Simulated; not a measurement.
Problem. KF (rock salt, space group No. 225) is relaxed with plane-wave PAW r²SCAN. What lattice parameters of the conventional cell result?

Solution. a = 5.317 Å.

Problem. Is it a metal or does it have a gap at this level?

Solution. A gap of 6.91 eV, direct.

Measured, for comparison: gap (eV) 10.90 [temperature not stated; as given in David Koller, Peter Blaha, Fabien Tran, Journal of Physics Condensed Matter (2013), arXiv:1304.4470] against 6.91; a (Å) 5.311 [0 K or low temperature; as given in Klaus Doll, Hermann Stoll, Physical review. B, Condensed matter (1997), arXiv:cond-mat/9707218] against 5.317. The calculation is for a static lattice.

Space group Fm-3m (rock salt). The cell was relaxed with r²SCAN under the symmetry of its start; phonons on a q-mesh show no instability.

Potentials: the later of the program's two PAW sets.
